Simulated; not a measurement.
# AlH₃ (singlet): correlated methods under varied settings at distance Al1–H3 = 2.889 Å

Aim: run AlH₃ (singlet) at one geometry under a spread of methods and options, and see what each costs and gives.

Method: the settings change from run to run; program: unnamed code, Gaussian basis.

21 further runs of the same task are left out: 9 for a known fault of the program, 9 that didn't finish, 3 set aside as unsound or not needed.

## Step 1: The system

The geometry derives from a PBE0/def2-TZVP stationary point (not a proven minimum). One bond is set to the value named and the two fragments are kept rigid.

4 atoms, charge 0, spin multiplicity 1.

Atoms are counted from 1 here; the program's logs count them from 0.

Bond lengths: Al1–H2 1.586 Å, Al1–H4 1.586 Å. Angles: H2–Al1–H4 120.0°.

As a file:

```xyz
4
AlH3
Al    0.0222   -0.0377    0.0001
H     1.6080   -0.0226    0.0000
H    -1.4459    2.4504   -0.0050
H    -0.7576   -1.4185    0.0029
```

## Step 2: HF/def2-mTZVP

Contents of in.yaml:

```yaml
crystal:
  periodic: [false, false, false]
  atoms:
    - {symbol: Al, position_ang: [0.022247, -0.037701, 0.000077]}
    - {symbol: H, position_ang: [1.608023, -0.022650, -0.000006]}
    - {symbol: H, position_ang: [-1.445935, 2.450418, -0.005006]}
    - {symbol: H, position_ang: [-0.757606, -1.418546, 0.002950]}
basis:
  gaussian: {orbitals: def2-mTZVP}
magnetization: {spin_polarized: true, initial_magnetization: 0}
hamiltonian: {xc: hf}
output: {orbitals: {seedname: orbitals}}
```

Command:

```
$ dft run in.yaml --threads 1 --pin off --events-out ev --progress --plain --max-ram 2393MiB
```

Log:

```text
Functional definition: HF
  name "HF"
  cite "Fock, Z. Phys. 61, 126 (1930) doi:10.1007/BF01340294"
  parent pbe
  exchange = exact_x
  correlation = 0
303 factors; integrals over basis functions are off by at most 5.4e-4 eV
mean field evaluation 1: about -6625.2730 eV, gradient 7.7e0 eV
mean field evaluation 2: about -6625.2732 eV, gradient 7.7e0 eV
mean field evaluation 4: about -6626.1526 eV, gradient 6.2e-1 eV
mean field evaluation 8: about -6626.1575 eV, gradient 1.3e-5 eV
mean field evaluation 16: about -6626.8859 eV, gradient 7.6e-6 eV
mean field evaluation 32: about -6624.1003 eV, gradient 4.4e0 eV
mean field -6626.88589631 eV, -243.5335648246 hartree, gradient 1.4e-5 eV, S^2 0.752535; 2 other end points of the search recorded, 0 dependent functions left out
reference -6626.88589631 eV, -243.5335648246 hartree; 8, 8 occupied and 23, 23 virtual orbitals, 303 factors
Total energy: -6626.88589631 eV, -243.5335648246 hartree
```

Run time: 0.15 s. Hardware: 1 thread of Arm Neoverse V2, shared host.

From the report: ⟨S²⟩ of the determinant 0.753 (pure singlet: 0.00). The determinant is far from a pure spin state, so its energy mixes those of several spin states (harmless only where they are near-degenerate, as at dissociation).

## Step 3: BCCD(T) on RHF/cc-pVDZ

Changes to in.yaml since step 2:

```diff
@@ -8,5 +8,6 @@
 basis:
-  gaussian: {orbitals: def2-mTZVP}
-magnetization: {spin_polarized: true, initial_magnetization: 0}
-hamiltonian: {xc: hf}
-output: {orbitals: {seedname: orbitals}}
+  gaussian: {orbitals: cc-pVDZ}
+magnetization: {spin_polarized: false}
+hamiltonian: {pseudopotentials: {relativity: scalar}}
+correlation: {method: bccd_t, electrons: outside_noble_gas}
+scf: {omitted_lower_state_checks: [cluster_reference]}
```

The command is unchanged.

Log:

```text
Functional definition: HF
  name "HF"
  cite "Fock, Z. Phys. 61, 126 (1930) doi:10.1007/BF01340294"
  parent pbe
  exchange = exact_x
  correlation = 0
these checks for a lower state are left out or cut short: cluster_reference
308 factors; integrals over basis functions are off by at most 1.1e-3 eV
mean field evaluation 1: about -6636.0124 eV, gradient 1.1e1 eV
mean field evaluation 2: about -6636.0126 eV, gradient 1.1e1 eV
mean field evaluation 4: about -6636.9209 eV, gradient 7.2e-1 eV
mean field evaluation 8: about -6636.9250 eV, gradient 5.2e-5 eV
mean field -6636.92502501 eV, -243.9024959998 hartree, gradient 1.7e-6 eV, S^2 0.000000; 0 other end points of the search recorded, 0 dependent functions left out; unrestricted orbitals would lower it
5 core orbitals not correlated: weight in the atoms' cores, before any rotation towards them, 1.000 or more for the frozen orbitals, at most 0.000 for the correlated occupied ones
reference -6636.92502501 eV, -243.9024959998 hartree; 3, 3 occupied and 25, 25 virtual orbitals, 308 factors
second order -2.28415031 eV of doubles, -0.00000000 eV of singles
cycle   1  -2.87520575 eV  change   -5.9e-1 eV  update   9.7e-2
cycle   2  -3.28796286 eV  change   -4.1e-1 eV  update   5.4e-2
cycle   3  -3.32397593 eV  change   -3.6e-2 eV  update   1.9e-2
cycle   4  -3.30847698 eV  change    1.5e-2 eV  update   6.2e-3
cycle   5  -3.31428330 eV  change   -5.8e-3 eV  update   2.5e-3
cycle   6  -3.31320813 eV  change    1.1e-3 eV  update   7.2e-4
cycle   7  -3.31267157 eV  change    5.4e-4 eV  update   2.5e-4
cycle   8  -3.31297824 eV  change   -3.1e-4 eV  update   1.0e-4
cycle   9  -3.31295879 eV  change    1.9e-5 eV  update   3.3e-5
cycle  10  -3.31293165 eV  change    2.7e-5 eV  update   9.6e-6
cycle  11  -3.31292977 eV  change    1.9e-6 eV  update   3.1e-6
perturbative correction -0.09087149 eV, -0.0033394657 hartree
Total energy: -6640.32882627 eV, -244.0275833889 hartree
Relativity: scalar
Checks for a lower state left out: cluster_reference
```

Wall time 0.3 s (1 thread of Arm Neoverse V2, shared host).

From the report: correlation -3.4038 eV; largest double amplitude 0.31.

## Step 4: CASSCF(2,2)/6-31++G**

Contents of in.yaml:

```yaml
crystal:
  periodic: [false, false, false]
  atoms:
    - {symbol: Al, position_ang: [0.022247, -0.037701, 0.000077]}
    - {symbol: H, position_ang: [1.608023, -0.022650, -0.000006]}
    - {symbol: H, position_ang: [-1.445935, 2.450418, -0.005006]}
    - {symbol: H, position_ang: [-0.757606, -1.418546, 0.002950]}
basis:
  gaussian: {orbitals: "6-31++G**"}
correlation: {active_space: {window: {electrons: 2, orbitals: 2}}}
```

Same command.

Log:

```text
Functional definition: HF
  name "HF"
  cite "Fock, Z. Phys. 61, 126 (1930) doi:10.1007/BF01340294"
  parent pbe
  exchange = exact_x
  correlation = 0
350 factors; integrals over basis functions are off by at most 1.0e-3 eV
mean field evaluation 1: about -6625.0211 eV, gradient 1.0e1 eV
mean field evaluation 2: about -6625.0226 eV, gradient 1.0e1 eV
mean field evaluation 4: about -6625.8437 eV, gradient 7.3e-1 eV
mean field evaluation 8: about -6625.8482 eV, gradient 8.5e-5 eV
mean field -6625.84820498 eV, -243.4954303719 hartree, gradient 1.3e-6 eV, S^2 0.000000; 0 other end points of the search recorded, 0 dependent functions left out
reference -6625.84820498 eV, -243.4954303719 hartree; 8, 8 occupied and 33, 33 virtual orbitals, 350 factors
state -6627.11583683 eV, -243.5420149832 hartree
Total energy: -6627.11583683 eV, -243.5420149832 hartree
```

Run time: 0.27 s. Hardware: 1 thread of Arm Neoverse V2, shared host.

From the report: 4 determinants; active occupations 1.75, 0.25.

## Step 5: FCI states/STO-3G

Changes to in.yaml since step 4:

```diff
@@ -8,3 +8,3 @@
 basis:
-  gaussian: {orbitals: "6-31++G**"}
-correlation: {active_space: {window: {electrons: 2, orbitals: 2}}}
+  gaussian: {orbitals: STO-3G}
+correlation: {active_space: {window: {electrons: 6, orbitals: 7}, states: [{multiplicity: 1, weights: [1, 1, 1, 1, 1]}], fixed_orbitals: true}}
```

The command is unchanged.

Log:

```text
Functional definition: HF
  name "HF"
  cite "Fock, Z. Phys. 61, 126 (1930) doi:10.1007/BF01340294"
  parent pbe
  exchange = exact_x
  correlation = 0
181 factors; integrals over basis functions are off by at most 2.4e-8 eV
mean field evaluation 1: about -6539.8263 eV, gradient 1.6e1 eV
mean field evaluation 2: about -6539.8191 eV, gradient 1.6e1 eV
mean field evaluation 4: about -6543.0449 eV, gradient 1.7e0 eV
mean field evaluation 8: about -6543.0646 eV, gradient 2.4e-2 eV
mean field -6543.06464223 eV, -240.4531905534 hartree, gradient 9.9e-7 eV, S^2 0.000000; 0 other end points of the search recorded, 0 dependent functions left out
reference -6543.06464223 eV, -240.4531905534 hartree; 8, 8 occupied and 4, 4 virtual orbitals, 181 factors
state -6546.96177280 eV, -240.5964074602 hartree
state -6543.21360930 eV, -240.4586649923 hartree
state -6539.90591885 eV, -240.3371096101 hartree
state -6539.73912924 eV, -240.3309802050 hartree
state -6538.76348930 eV, -240.2951260985 hartree
Total energy: -6541.71678389 eV, -240.4036576732 hartree
```

Wall time 0.06 s (1 thread of Arm Neoverse V2, shared host).

## Step 6: CCSD on UHF/cc-pVDZ

Changes to in.yaml since step 5:

```diff
@@ -8,3 +8,5 @@
 basis:
-  gaussian: {orbitals: STO-3G}
-correlation: {active_space: {window: {electrons: 6, orbitals: 7}, states: [{multiplicity: 1, weights: [1, 1, 1, 1, 1]}], fixed_orbitals: true}}
+  gaussian: {orbitals: cc-pVDZ}
+magnetization: {spin_polarized: true, initial_magnetization: 0}
+correlation: {method: ccsd, electrons: valence}
+accuracy: high
```

Launched as before.

Log:

```text
Functional definition: HF
  name "HF"
  cite "Fock, Z. Phys. 61, 126 (1930) doi:10.1007/BF01340294"
  parent pbe
  exchange = exact_x
  correlation = 0
659 factors; integrals over basis functions are off by at most 3.3e-9 eV
mean field evaluation 1: about -6625.2807 eV, gradient 7.6e0 eV
mean field evaluation 2: about -6625.2814 eV, gradient 7.6e0 eV
mean field evaluation 4: about -6626.1871 eV, gradient 5.1e-1 eV
mean field evaluation 8: about -6626.1914 eV, gradient 5.1e-5 eV
mean field evaluation 16: about -6626.9287 eV, gradient 7.7e-2 eV
mean field evaluation 32: about -6626.9275 eV, gradient 2.3e-6 eV
mean field evaluation 64: about -6626.8125 eV, gradient 1.9e0 eV
mean field evaluation 96: about -6626.9263 eV, gradient 1.9e-1 eV
mean field evaluation 128: about -6624.0919 eV, gradient 5.4e0 eV
mean field evaluation 160: about -6624.7571 eV, gradient 4.6e-1 eV
mean field evaluation 192: about -6623.2346 eV, gradient 1.8e-3 eV
mean field -6626.92751738 eV, -243.5350943711 hartree, gradient 8.7e-9 eV, S^2 0.749158; 7 other end points of the search recorded, 0 dependent functions left out
determinant -6626.92751738 eV, -243.5350943711 hartree, with singles and doubles -6629.41698616 eV, -243.6265806611 hartree
determinant -6624.76912945 eV, -243.4557750774 hartree, with singles and doubles -6627.03160725 eV, -243.5389196032 hartree
determinant -6626.19141808 eV, -243.5080432204 hartree, with singles and doubles -6629.50577993 eV, -243.6298437718 hartree
5 core orbitals not correlated: weight in the atoms' cores, before any rotation towards them, 1.000 or more for the frozen orbitals, at most 0.000 for the correlated occupied ones
reference -6626.92751738 eV, -243.5350943711 hartree; 3, 3 occupied and 25, 25 virtual orbitals, 659 factors
second order -1.62634238 eV of doubles, -0.00000000 eV of singles
cycle   1  -2.49185697 eV  change   -2.4e-3 eV  update   8.8e-3
cycle   2  -2.49892221 eV  change   -7.1e-3 eV  update   6.6e-3
cycle   3  -2.50655761 eV  change   -7.6e-3 eV  update   5.2e-3
cycle   4  -2.51856737 eV  change   -1.2e-2 eV  update   4.5e-3
cycle   5  -2.54177605 eV  change   -2.3e-2 eV  update   3.5e-3
cycle   6  -2.55467925 eV  change   -1.3e-2 eV  update   1.7e-3
cycle   7  -2.55661880 eV  change   -1.9e-3 eV  update   5.2e-4
cycle   8  -2.55642534 eV  change    1.9e-4 eV  update   2.0e-4
cycle   9  -2.55632751 eV  change    9.8e-5 eV  update   8.3e-5
cycle  10  -2.55634804 eV  change   -2.1e-5 eV  update   2.8e-5
cycle  11  -2.55638612 eV  change   -3.8e-5 eV  update   1.1e-5
cycle  12  -2.55639177 eV  change   -5.6e-6 eV  update   4.4e-6
cycle  13  -2.55639386 eV  change   -2.1e-6 eV  update   1.9e-6
cycle  14  -2.55639350 eV  change    3.6e-7 eV  update   7.1e-7
cycle  15  -2.55639357 eV  change   -6.7e-8 eV  update   3.6e-7
cycle  16  -2.55639345 eV  change    1.2e-7 eV  update   1.7e-7
cycle  17  -2.55639327 eV  change    1.7e-7 eV  update   1.6e-7
cycle  18  -2.55639303 eV  change    2.5e-7 eV  update   1.3e-7
cycle  19  -2.55639290 eV  change    1.3e-7 eV  update   9.7e-8
cycle  20  -2.55639268 eV  change    2.2e-7 eV  update   8.8e-8
cycle  21  -2.55639255 eV  change    1.2e-7 eV  update   7.4e-8
cycle  22  -2.55639213 eV  change    4.2e-7 eV  update   6.4e-8
cycle  23  -2.55639189 eV  change    2.4e-7 eV  update   2.7e-8
cycle  24  -2.55639190 eV  change   -6.3e-9 eV  update   5.0e-9
cycle  25  -2.55639190 eV  change   -2.4e-9 eV  update   2.2e-9
cycle  26  -2.55639190 eV  change   -2.1e-9 eV  update  9.8e-10
cycle  27  -2.55639190 eV  change  -2.3e-10 eV  update  3.5e-10
Total energy: -6629.48390929 eV, -243.6290400407 hartree
```

It took 1.2 s on 1 thread of Arm Neoverse V2, shared host.

From the report: ⟨S²⟩ of the determinant 0.749 (pure singlet: 0.00); correlation -2.5564 eV; T1 0.110; largest double amplitude 0.36. The determinant is far from a pure spin state, so its energy mixes those of several spin states (harmless only where they are near-degenerate, as at dissociation).

(Part 1 of 2 ends here.)
